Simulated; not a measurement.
# NaH2− (singlet): correlated methods under varied settings at angle H2–Na1–H3 = 161.3°

Aim: run NaH2− (singlet) at one geometry under a spread of methods and options, and see what each costs and gives.

Method: the settings change from run to run; program: unnamed code, Gaussian basis.

17 further runs of the same task are left out: 7 for a known fault of the program, 8 that didn't finish, 2 set aside as unsound or not needed. Runs told in other sessions of the task aren't counted.

## 1. The system

The geometry derives from a PBE0/def2-TZVPD stationary point (not a proven minimum). One angle is set to the value named; bond lengths are kept.

3 atoms, charge -1, spin multiplicity 1.

Atoms are counted from 1 here; the program's logs count them from 0.

Bond lengths: Na1–H2 2.066 Å, Na1–H3 2.066 Å. Angles: H2–Na1–H3 161.3°.

Coordinates:

```xyz
3
charge -1, multiplicity 1
Na   -0.0271    0.0000    0.0000
H     0.3086    0.0000   -2.0383
H     0.3086    0.0000    2.0383
```

## 2. CCSD(T)/cc-pVTZ-DK

Input file in.yaml:

```yaml
crystal:
  periodic: [false, false, false]
  atoms:
    - {symbol: Na, position_ang: [-0.027056, 0.000000, 0.000000]}
    - {symbol: H, position_ang: [0.308557, 0.000000, -2.038315]}
    - {symbol: H, position_ang: [0.308557, 0.000000, 2.038315]}
basis:
  gaussian: {orbitals: cc-pVTZ-DK}
total_charge: -1
magnetization: {spin_polarized: false}
hamiltonian: {xc: {name: PBE}}
correlation: {method: ccsd_t, electrons: valence}
```

The run is started by

```bash
> dft run in.yaml --threads 1 --pin off --events-out ev --progress --plain --max-ram 2393MiB
```

The program printed (excerpt; [...] marks lines left out):

```text
Functional definition: PBE
  name "PBE"
  cite "Perdew, Burke & Ernzerhof, Phys. Rev. Lett. 77, 3865 (1996) doi:10.1103/PhysRevLett.77.3865"
  parent pbe
[...]
336 factors; integrals over basis functions are off by at most 1.2e-3 eV
[...]
mean field -4450.17525952 eV, -163.5409243503 hartree, gradient 1.2e-6 eV, S^2 0.000000; 0 other end points of the search recorded, 0 dependent functions left out
1 core orbitals not correlated: weight in the atoms' cores, before any rotation towards them, 1.000 or more for the frozen orbitals, at most 0.000 for the correlated occupied ones
reference -4439.58777105 eV, -163.1518413253 hartree; 6, 6 occupied and 55, 55 virtual orbitals, 336 factors
second order -1.89762712 eV of doubles, -0.18372948 eV of singles
cycle   1  -2.33860834 eV  change   -2.6e-1 eV  update   5.7e-2
[...]
cycle   9  -2.51294585 eV  change   -3.6e-6 eV  update   1.0e-5
perturbative correction -0.02161493 eV, -0.0007943339 hartree
Total energy: -4442.12233182 eV, -163.2449847158 hartree
Relativity: scalar
```

Run time: 1.2 s. Hardware: 1 thread of AMD EPYC 7B13, shared host.

From the report: correlation -2.5346 eV; T1 0.020; largest double amplitude 0.04. The orbitals are Kohn-Sham ones, so correlation energy and T1 don't compare with those on Hartree-Fock orbitals.

## 3. CCSDT on RHF/cc-pVDZ

Edit in.yaml of step 2 so:

```diff
@@ -7,6 +7,7 @@
 basis:
-  gaussian: {orbitals: cc-pVTZ-DK}
+  gaussian: {orbitals: cc-pVDZ, fitting: {mean_field: def2-universal-jkfit}}
 total_charge: -1
 magnetization: {spin_polarized: false}
-hamiltonian: {xc: {name: PBE}}
-correlation: {method: ccsd_t, electrons: valence}
+correlation: {method: ccsdt, electrons: valence}
+accuracy: high
+scf: {lower_state_search: light}
```

The command is unchanged.

The program printed (excerpt; [...] marks lines left out):

```text
Functional definition: HF
  name "HF"
  cite "Fock, Z. Phys. 61, 126 (1930) doi:10.1007/BF01340294"
  parent pbe
[...]
148 factors; integrals over basis functions are off by at most 5.8e-1 eV
[...]
mean field -4433.89799456 eV, -162.9427458961 hartree, gradient 1.2e-8 eV, S^2 0.000000; 0 other end points of the search recorded, 0 dependent functions left out
1 core orbitals not correlated: weight in the atoms' cores, before any rotation towards them, 1.000 or more for the frozen orbitals, at most 0.000 for the correlated occupied ones
reference -4433.89799456 eV, -162.9427458961 hartree; 6, 6 occupied and 21, 21 virtual orbitals, 148 factors
second order -1.18474536 eV of doubles, -0.00000000 eV of singles
cycle   1  -1.47089071 eV  change   -2.9e-1 eV  update   5.3e-2
[...]
cycle  22  -1.64120134 eV  change  -8.9e-10 eV  update   1.3e-9
Total energy: -4435.53919590 eV, -163.0030589328 hartree
```

It took 1.6 s on 1 thread of AMD EPYC 7B13, shared host.

From the report: correlation -1.6412 eV; T1 0.012; largest double amplitude 0.05.

## 4. CCSDT on UHF/cc-pVDZ

Input file in.yaml:

```yaml
crystal:
  periodic: [false, false, false]
  atoms:
    - {symbol: Na, position_ang: [-0.027056, 0.000000, 0.000000]}
    - {symbol: H, position_ang: [0.308557, 0.000000, -2.038315]}
    - {symbol: H, position_ang: [0.308557, 0.000000, 2.038315]}
basis:
  gaussian: {orbitals: cc-pVDZ, point_charges: [{charge: -0.50, position_ang: [4.024, -0.737, -0.684]}]}
total_charge: -1
magnetization: {spin_polarized: true, initial_magnetization: 0}
correlation: {method: ccsdt, electrons: all}
accuracy: high
output: {forces: true}
```

Same command.

The program printed (excerpt; [...] marks lines left out):

```text
Functional definition: HF
  name "HF"
  cite "Fock, Z. Phys. 61, 126 (1930) doi:10.1007/BF01340294"
  parent pbe
[...]
545 factors; integrals over basis functions are off by at most 2.6e-9 eV
[...]
mean field -4432.31869780 eV, -162.8847078107 hartree, gradient 2.4e-8 eV, S^2 0.000000; 6 other end points of the search recorded, 0 dependent functions left out
determinant -4432.31869780 eV, -162.8847078107 hartree, with singles and doubles -4433.96998827 eV, -162.9453916161 hartree
determinant -4430.09001593 eV, -162.8028052626 hartree, with singles and doubles -4431.01660368 eV, -162.8368567343 hartree
determinant -4429.94653316 eV, -162.7975323681 hartree, with singles and doubles -4431.13503916 eV, -162.8412091580 hartree
reference -4432.31869780 eV, -162.8847078107 hartree; 7, 7 occupied and 21, 21 virtual orbitals, 545 factors
second order -1.20567183 eV of doubles, -0.00000000 eV of singles
cycle   1  -1.48738203 eV  change   -2.8e-1 eV  update   5.4e-2
[...]
cycle  23  -1.66176034 eV  change  -6.4e-10 eV  update   1.7e-9
[...]
Total energy: -4433.98045814 eV, -162.9457763767 hartree
Atom 0 at    -0.027056     0.000000     0.000000 Å, force     0.390302    -0.034809    -0.038292 eV/Å
Atom 1 at     0.308557     0.000000    -2.038315 Å, force    -0.368214     0.053208    -0.155565 eV/Å
Atom 2 at     0.308557     0.000000     2.038315 Å, force    -0.264642     0.032859     0.185149 eV/Å
Dipole moment:    -0.136795    -0.047652    -0.023096 e Å
```

Wall time 56 s (1 thread of AMD EPYC 7B13, shared host); peak memory 0.81 GiB.

From the report: ⟨S²⟩ of the determinant 0.000 (pure singlet: 0.00); correlation -1.6618 eV; T1 0.013; largest double amplitude 0.04.

## 5. CCSDT(Q)/6-31++G**

Input file in.yaml:

```yaml
crystal:
  periodic: [false, false, false]
  atoms:
    - {symbol: Na, position_ang: [-0.027056, 0.000000, 0.000000]}
    - {symbol: H, position_ang: [0.308557, 0.000000, -2.038315]}
    - {symbol: H, position_ang: [0.308557, 0.000000, 2.038315]}
basis:
  gaussian: {orbitals: "6-31++G**"}
total_charge: -1
magnetization: {spin_polarized: false}
hamiltonian: {xc: {name: B3LYP}}
correlation: {method: ccsdt_q, electrons: all}
output: {forces: true}
```

Launched as before.

The program printed (excerpt; [...] marks lines left out):

```text
Functional definition: B3LYP
  name "B3LYP"
  cite "Stephens, Devlin, Chabalowski & Frisch, J. Phys. Chem. 98, 11623 (1994) doi:10.1021/j100096a001"
  cite "Becke, Phys. Rev. A 38, 3098 (1988) doi:10.1103/PhysRevA.38.3098"
  cite "Lee, Yang & Parr, Phys. Rev. B 37, 785 (1988) doi:10.1103/PhysRevB.37.785"
  cite "Vosko, Wilk & Nusair, Can. J. Phys. 58, 1200 (1980) doi:10.1139/p80-159"
[...]
529 factors; integrals over basis functions are off by at most 2.4e-7 eV
[...]
mean field -4448.00204045 eV, -163.4610600224 hartree, gradient 2.2e-6 eV, S^2 0.000000; 0 other end points of the search recorded, 0 dependent functions left out
reference -4433.57882913 eV, -162.9310167828 hartree; 7, 7 occupied and 28, 28 virtual orbitals, 529 factors
second order -1.19070450 eV of doubles, -0.08841151 eV of singles
cycle   1  -1.47408779 eV  change   -2.0e-1 eV  update   4.8e-2
[...]
cycle  15  -1.60849353 eV  change   -7.6e-7 eV  update   5.6e-7
perturbative correction -0.00029336 eV, -0.0000107807 hartree
[...]
Total energy: -4435.18761601 eV, -162.9901386102 hartree
Atom 0 at    -0.027056     0.000000     0.000000 Å, force     0.187582     0.000000    -0.000000 eV/Å
Atom 1 at     0.308557     0.000000    -2.038315 Å, force    -0.093791    -0.000000    -0.099622 eV/Å
Atom 2 at     0.308557     0.000000     2.038315 Å, force    -0.093791     0.000000     0.099622 eV/Å
Dipole moment:    -0.445918    -0.000000    -0.000000 e Å
```

Wall time 1.9 min (1 thread of AMD EPYC 7B13, shared host); peak memory 0.86 GiB.

From the report: correlation -1.6088 eV; T1 0.008; largest double amplitude 0.04. The orbitals are Kohn-Sham ones, so correlation energy and T1 don't compare with those on Hartree-Fock orbitals.

## 6. All runs side by side

| level | correlated | functions | energy (eV) | time |
| --- | --- | --- | --- | --- |
| CCSD(T)/cc-pVTZ-DK (on PBE orbitals) | valence | 62 | -4442.1223 | 1.2 s |
| CCSDT on RHF/cc-pVDZ | valence | 28 | -4435.5392 | 1.6 s |
| CCSDT on UHF/cc-pVDZ (beside a point charge) | all | 28 | -4433.9805 | 56 s |
| CCSDT(Q)/6-31++G** (on B3LYP orbitals) | all | 35 | -4435.1876 | 1.9 min |

## 7. Results

```
quantity                                            value
    runs                                                4
quickest      CCSD(T)/cc-pVTZ-DK (on PBE orbitals), 1.2 s
 slowest  CCSDT(Q)/6-31++G** (on B3LYP orbitals), 1.9 min
```

Total energies in different bases, with other cores or another treatment of relativity can't be set against each other. CCSDT(Q)/6-31++G** (on B3LYP orbitals) took 95 times as long as CCSD(T)/cc-pVTZ-DK (on PBE orbitals); the jobs differ in more than the method.
